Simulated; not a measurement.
**C₂H₂Cl₄: a spread of methods and bases**

Aim: run C₂H₂Cl₄ under a spread of inputs, and see what each costs and gives.

The runs use an electronic-structure code, Gaussian basis; the settings change from run to run.

**1. The relaxed structure**

The structure was relaxed beforehand with PBE0-D4 in a triple-zeta def2 set.

SMILES `ClCC(Cl)(Cl)Cl`, 8 atoms, charge 0, spin multiplicity 1.

Atoms are counted from 1 here; the program's logs count them from 0.

Bond lengths: Cl1–C2 1.762 Å, C2–C3 1.522 Å, C2–H7 1.089 Å, C2–H8 1.089 Å, C3–Cl4 1.764 Å, C3–Cl5 1.778 Å, C3–Cl6 1.764 Å. Angles: Cl1–C2–C3 113.3°, Cl1–C2–H7 108.4°, Cl1–C2–H8 108.4°, C3–C2–H7 108.4°, C3–C2–H8 108.4°, H7–C2–H8 110.1°, C2–C3–Cl4 111.1°, C2–C3–Cl5 106.1°, C2–C3–Cl6 111.1°, Cl4–C3–Cl5 109.3°, Cl4–C3–Cl6 109.9°, Cl5–C3–Cl6 109.3°.

**2. PBE/def2-SVPD**

This run has atoms shaken by 0.08 Å, density fitting with cc-pVTZ-jkfit, D4 dispersion, high accuracy.

in.yaml reads:

```yaml
crystal:
  periodic: [false, false, false]
  atoms:
    - {symbol: Cl, position_ang: [-0.953506, -1.620179, 1.323679]}
    - {symbol: C, position_ang: [0.383702, -0.651241, 0.287726]}
    - {symbol: C, position_ang: [-0.306551, 0.582644, -0.276262]}
    - {symbol: Cl, position_ang: [-1.507527, 0.163517, -1.569039]}
    - {symbol: Cl, position_ang: [1.131734, 1.349455, -1.235130]}
    - {symbol: Cl, position_ang: [-0.879140, 1.756307, 0.724218]}
    - {symbol: H, position_ang: [1.074559, -0.382401, 0.822395]}
    - {symbol: H, position_ang: [0.709380, -1.364737, -0.448750]}
basis:
  gaussian: {orbitals: def2-SVPD, fitting: {mean_field: cc-pVTZ-jkfit}}
hamiltonian: {xc: {name: PBE}, dispersion: d4}
accuracy: high
output: {forces: true}
```

The run is started by

```console
dft run in.yaml --threads 4 --pin off --events-out ev --progress --plain --max-ram 10444MiB
```

Standard output, shortened:

```text
Functional definition: PBE
  name "PBE"
  cite "Perdew, Burke & Ernzerhof, Phys. Rev. Lett. 77, 3865 (1996) doi:10.1103/PhysRevLett.77.3865"
  parent pbe
[...]
702 factors; integrals over basis functions are off by at most 2.4e-1 eV
[...]
mean field -52156.11165729 eV, -1916.7017507232 hartree, gradient 4.8e-8 eV, S^2 0.000000; 0 other end points of the search recorded, 0 dependent functions left out
[...]
reference -52156.11166113 eV, -1916.7017508645 hartree; 41, 41 occupied and 123, 123 virtual orbitals, 702 factors
Total energy: -52156.43344753 eV, -1916.7135762965 hartree
Atom 0 at    -0.953506    -1.620179     1.323679 Å, force     1.393393     0.817764    -0.711761 eV/Å
Atom 1 at     0.383702    -0.651241     0.287726 Å, force    -9.975093    -3.095517    -4.743059 eV/Å
Atom 2 at    -0.306551     0.582644    -0.276262 Å, force     1.510958    -1.539563    -3.147509 eV/Å
Atom 3 at    -1.507527     0.163517    -1.569039 Å, force    -0.111397    -0.220093     0.276885 eV/Å
Atom 4 at     1.131734     1.349455    -1.235130 Å, force     0.197904    -0.099759    -0.019312 eV/Å
Atom 5 at    -0.879140     1.756307     0.724218 Å, force    -1.123430     1.552828     2.223377 eV/Å
Atom 6 at     1.074559    -0.382401     0.822395 Å, force     8.085875     2.961547     6.959772 eV/Å
Atom 7 at     0.709380    -1.364737    -0.448750 Å, force     0.021789    -0.377208    -0.838394 eV/Å
Dipole moment:     0.223624     0.034759     0.048722 e Å
```

Wall time 4.2 s (4 threads of Arm Neoverse V1, shared host).

Largest force 11.471 eV/Å, dipole 1.11 D.

**3. r2SCAN0/def2-TZVPP**

Options: coordinates scaled by 0.92, D3(BJ) dispersion, high accuracy, the search for lower states set to full.

in.yaml reads:

```yaml
crystal:
  periodic: [false, false, false]
  atoms:
    - {symbol: Cl, position_ang: [-0.813370, -1.410234, 1.155775]}
    - {symbol: C, position_ang: [0.304768, -0.613676, 0.293472]}
    - {symbol: C, position_ang: [-0.182091, 0.558328, -0.297268]}
    - {symbol: Cl, position_ang: [-1.383766, 0.232955, -1.338231]}
    - {symbol: Cl, position_ang: [1.076454, 1.211046, -1.112753]}
    - {symbol: Cl, position_ang: [-0.695217, 1.610272, 0.826835]}
    - {symbol: H, position_ang: [1.059298, -0.368899, 0.904877]}
    - {symbol: H, position_ang: [0.633926, -1.219784, -0.432706]}
basis:
  gaussian: {orbitals: def2-TZVPP}
hamiltonian: {xc: {name: r2SCAN0}, dispersion: d3bj}
accuracy: high
scf: {lower_state_search: full}
output: {forces: true}
```

Same command.

Standard output, shortened:

```text
Warning: the engine holds no damping parameters fitted to this dispersion correction and functional, so the run takes those fitted to r2scan0 beside the three-body term, which d3bj leaves out (hamiltonian.dispersion, under Limitations)
Functional definition: r2SCAN0
  name "r2SCAN0"
  cite "Bursch, Neugebauer, Ehlert & Grimme, J. Chem. Phys. 156, 134105 (2022) doi:10.1063/5.0086040"
  cite "Furness, Kaplan, Ning, Perdew & Sun, J. Phys. Chem. Lett. 11, 8208 (2020) doi:10.1021/acs.jpclett.0c02405"
  cite "Furness, Kaplan, Ning, Perdew & Sun, J. Phys. Chem. Lett. 11, 9248 (2020) doi:10.1021/acs.jpclett.0c03077"
  parent r2scan
[...]
4271 factors; integrals over basis functions are off by at most 5.6e-9 eV
[...]
mean field -52192.23760494 eV, -1918.0293548124 hartree, gradient 6.2e-8 eV, S^2 0.000000; 0 other end points of the search recorded, 0 dependent functions left out
[...]
reference -52192.23760545 eV, -1918.0293548311 hartree; 41, 41 occupied and 217, 217 virtual orbitals, 4271 factors
Total energy: -52192.34429603 eV, -1918.0332756374 hartree
Atom 0 at    -0.813370    -1.410234     1.155775 Å, force    -3.310451    -2.768351     2.813862 eV/Å
Atom 1 at     0.304768    -0.613676     0.293472 Å, force     0.542769    -1.092084     0.522099 eV/Å
Atom 2 at    -0.182091     0.558328    -0.297268 Å, force     0.035167     0.608890    -0.398517 eV/Å
Atom 3 at    -1.383766     0.232955    -1.338231 Å, force    -4.207973    -1.237168    -3.659576 eV/Å
Atom 4 at     1.076454     1.211046    -1.112753 Å, force     4.273215     2.160598    -2.733447 eV/Å
Atom 5 at    -0.695217     1.610272     0.826835 Å, force    -1.764492     3.650570     4.023699 eV/Å
Atom 6 at     1.059298    -0.368899     0.904877 Å, force     2.970261     0.847845     2.088120 eV/Å
Atom 7 at     0.633926    -1.219784    -0.432706 Å, force     1.461504    -2.170301    -2.656240 eV/Å
Dipole moment:     0.246705    -0.079843    -0.027662 e Å
```

Run time: 38 s. Hardware: 4 threads of Arm Neoverse V1, shared host; peak memory 2.1 GiB.

Largest force 5.712 eV/Å, dipole 1.25 D.

**4. CAM-B3LYP/STO-3G**

in.yaml reads:

```yaml
crystal:
  periodic: [false, false, false]
  atoms:
    - {symbol: Cl, position_ang: [-0.884098, -1.532863, 1.256277]}
    - {symbol: C, position_ang: [0.331269, -0.667039, 0.318991]}
    - {symbol: C, position_ang: [-0.197925, 0.606878, -0.323118]}
    - {symbol: Cl, position_ang: [-1.504093, 0.253212, -1.454599]}
    - {symbol: Cl, position_ang: [1.170058, 1.316355, -1.209514]}
    - {symbol: Cl, position_ang: [-0.755671, 1.750296, 0.898733]}
    - {symbol: H, position_ang: [1.151411, -0.400977, 0.983562]}
    - {symbol: H, position_ang: [0.689050, -1.325852, -0.470333]}
basis:
  gaussian: {orbitals: STO-3G}
hamiltonian: {xc: {name: CAM-B3LYP}}
output: {forces: true}
```

Same command.

Standard output, shortened:

```text
Functional definition: CAM-B3LYP
  name "CAM-B3LYP"
  cite "Yanai, Tew & Handy, Chem. Phys. Lett. 393, 51 (2004) doi:10.1016/j.cplett.2004.06.011"
  cite "Iikura, Tsuneda, Yanai & Hirao, J. Chem. Phys. 115, 3540 (2001) doi:10.1063/1.1383587"
  cite "Becke, Phys. Rev. A 38, 3098 (1988) doi:10.1103/PhysRevA.38.3098"
  cite "Lee, Yang & Parr, Phys. Rev. B 37, 785 (1988) doi:10.1103/PhysRevB.37.785"
  cite "Vosko, Wilk & Nusair, Can. J. Phys. 58, 1200 (1980) doi:10.1139/p80-159"
[...]
  # Exact exchange under (alpha + beta erf(omega r))/r, Becke's under what is left of 1/r.
[...]
571 factors; integrals over basis functions are off by at most 2.7e-5 eV
222 factors; integrals over basis functions are off by at most 5.9e-7 eV
[...]
mean field -51622.93437097 eV, -1897.1078468516 hartree, gradient 3.8e-5 eV, S^2 0.000000; 0 other end points of the search recorded, 0 dependent functions left out
[...]
reference -51622.93446900 eV, -1897.1078504538 hartree; 41, 41 occupied and 7, 7 virtual orbitals, 571 factors
Total energy: -51622.93446900 eV, -1897.1078504538 hartree
Atom 0 at    -0.884098    -1.532863     1.256277 Å, force    -1.304572    -0.877398     0.973035 eV/Å
Atom 1 at     0.331269    -0.667039     0.318991 Å, force     1.024455    -0.386383    -0.080013 eV/Å
Atom 2 at    -0.197925     0.606878    -0.323118 Å, force     0.183136    -0.195417     0.066131 eV/Å
Atom 3 at    -1.504093     0.253212    -1.454599 Å, force    -1.730062    -0.581752    -1.447806 eV/Å
Atom 4 at     1.170058     1.316355    -1.209514 Å, force     1.729425     0.852121    -1.092078 eV/Å
Atom 5 at    -0.755671     1.750296     0.898733 Å, force    -0.729797     1.419085     1.697422 eV/Å
Atom 6 at     1.151411    -0.400977     0.983562 Å, force     0.526209     0.109988     0.295466 eV/Å
Atom 7 at     0.689050    -1.325852    -0.470333 Å, force     0.301206    -0.340244    -0.412156 eV/Å
Dipole moment:     0.375251    -0.149503    -0.024227 e Å
```

It took 0.85 s on 4 threads of Arm Neoverse V1, shared host.

Largest force 2.330 eV/Å, dipole 1.94 D.

**5. wB97X/aug-pcseg-2**

This run has charge +1, multiplicity 2, a grid of angular degree 11.

Changes to in.yaml since step 4:

```diff
@@ -12,4 +12,5 @@
 basis:
-  gaussian: {orbitals: STO-3G}
-hamiltonian: {xc: {name: CAM-B3LYP}}
-output: {forces: true}
+  gaussian: {orbitals: aug-pcseg-2, final_grid: {core_spheres: 5, valence_spheres: 4, degree: 11}}
+total_charge: 1
+magnetization: {spin_polarized: true, initial_magnetization: 1}
+hamiltonian: {xc: {name: wB97X}}
```

Launched as before.

Standard output, shortened:

```text
Functional definition: wB97X
  name "wB97X"
  cite "Chai & Head-Gordon, J. Chem. Phys. 128, 084106 (2008) doi:10.1063/1.2834918"
  cite "Becke, J. Chem. Phys. 107, 8554 (1997) doi:10.1063/1.475007"
[...]
  # The coefficients of nought are those of the uniform gas.
[...]
      + exact_x_lr(omega)
[...]
      + integral(e_c_pw_opposite_spin*poly(b97_u_opposite, 1, cos1, cos2, cos3, cos4))
1846 factors; their error is unknown
576 factors; integrals over basis functions are off by at most 2.8e-5 eV
[...]
mean field -52188.08621861 eV, -1917.8767941785 hartree, gradient 3.7e-6 eV, S^2 0.755604; 6 other end points of the search recorded, 0 dependent functions left out
reference -52188.08615913 eV, -1917.8767919927 hartree; 41, 40 occupied and 297, 298 virtual orbitals, 1846 factors
Total energy: -52188.08615913 eV, -1917.8767919927 hartree
```

Wall time 2.1 min (4 threads of Arm Neoverse V1, shared host); peak memory 3.1 GiB.

⟨S²⟩ 0.756.

**6. CAM-B3LYP/cc-pVTZ-DK**

Set apart from the defaults: charge +1, multiplicity 2, D4 dispersion.

Changes to in.yaml since step 5:

```diff
@@ -12,5 +12,6 @@
 basis:
-  gaussian: {orbitals: aug-pcseg-2, final_grid: {core_spheres: 5, valence_spheres: 4, degree: 11}}
+  gaussian: {orbitals: cc-pVTZ-DK}
 total_charge: 1
 magnetization: {spin_polarized: true, initial_magnetization: 1}
-hamiltonian: {xc: {name: wB97X}}
+hamiltonian: {xc: {name: CAM-B3LYP}, dispersion: d4}
+output: {forces: true}
```

Launched as before.

Standard output, shortened:

```text
Functional definition: CAM-B3LYP
  name "CAM-B3LYP"
  cite "Yanai, Tew & Handy, Chem. Phys. Lett. 393, 51 (2004) doi:10.1016/j.cplett.2004.06.011"
  cite "Iikura, Tsuneda, Yanai & Hirao, J. Chem. Phys. 115, 3540 (2001) doi:10.1063/1.1383587"
  cite "Becke, Phys. Rev. A 38, 3098 (1988) doi:10.1103/PhysRevA.38.3098"
  cite "Lee, Yang & Parr, Phys. Rev. B 37, 785 (1988) doi:10.1103/PhysRevB.37.785"
  cite "Vosko, Wilk & Nusair, Can. J. Phys. 58, 1200 (1980) doi:10.1139/p80-159"
[...]
  # Exact exchange under (alpha + beta erf(omega r))/r, Becke's under what is left of 1/r.
[...]
1610 factors; their error is unknown
298 factors; integrals over basis functions are off by at most 8.4e-6 eV
[...]
mean field -52344.56229242 eV, -1923.6271838276 hartree, gradient 8.4e-6 eV, S^2 0.754223; 6 other end points of the search recorded, 0 dependent functions left out
[...]
reference -52344.56242555 eV, -1923.6271887201 hartree; 41, 40 occupied and 183, 184 virtual orbitals, 1610 factors
Total energy: -52344.82622043 eV, -1923.6368830034 hartree
Relativity: scalar
Atom 0 at    -0.884098    -1.532863     1.256277 Å, force    -0.079712     0.226814    -0.118933 eV/Å
Atom 1 at     0.331269    -0.667039     0.318991 Å, force    -0.061901     0.141729    -0.070532 eV/Å
Atom 2 at    -0.197925     0.606878    -0.323118 Å, force     0.566138    -0.241164    -0.026489 eV/Å
Atom 3 at    -1.504093     0.253212    -1.454599 Å, force     0.067767     0.112162     0.166714 eV/Å
Atom 4 at     1.170058     1.316355    -1.209514 Å, force    -0.510646     0.167757     0.055655 eV/Å
Atom 5 at    -0.755671     1.750296     0.898733 Å, force    -0.041907    -0.107213    -0.178131 eV/Å
Atom 6 at     1.151411    -0.400977     0.983562 Å, force     0.024083    -0.162068     0.066898 eV/Å
Atom 7 at     0.689050    -1.325852    -0.470333 Å, force     0.036177    -0.138017     0.104819 eV/Å
Dipole moment:     0.184862    -0.181400     0.056594 e Å
```

It took 49 s on 4 threads of Arm Neoverse V1, shared host; peak memory 1.8 GiB.

Largest force 0.616 eV/Å, ⟨S²⟩ 0.754.

(Continued in part 2 of 2.)
